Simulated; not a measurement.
With r²SCAN in a plane-wave PAW code, BaTe in the rock salt structure (Fm-3m) relaxes to a = 7.063 Å. Ba has 6 nearest neighbours from 3.53 Å (octahedral); Te has 6 nearest neighbours from 3.53 Å (octahedral). Against the elements it lies at -2.12 eV/atom, with no fitted shifts.

It is gapped at this level: 2.00 eV (indirect). The valence maximum lies at Γ and the conduction minimum at X (3 equivalent valleys). HSE06 on the same cell gives 2.35 eV. Gap from r²SCAN with spin–orbit coupling: 1.74 eV. Electrons at the band edge weigh 0.28, 0.28, 1.3 mₑ (principal values).

An equation-of-state fit gives a bulk modulus of 30.6 GPa. Bader charges are Ba +1.43, Te -1.43 e.

Measured, for comparison: gap (eV) 3.08 [optical gap; below room temperature; 113 K; as given in M J Lucero, T M Henderson, G E Scuseria, Journal of Physics Condensed Matter (2012), arXiv:1111.4515] against 2.00 (1.74 with spin–orbit coupling); HSE06 2.35; a (Å) 7.007 [room temperature; as given in M J Lucero, T M Henderson, G E Scuseria, Journal of Physics Condensed Matter (2012), arXiv:1111.4515] against 7.063. The calculation is for a static lattice.

The cell was relaxed with r²SCAN under the symmetry of its start. The references are the lowest solids computed at this level, not always the standard phases. Scalar-relativistic: spin–orbit coupling is off unless named, which matters more the heavier the elements.

Potentials: the later of the program's two PAW sets.
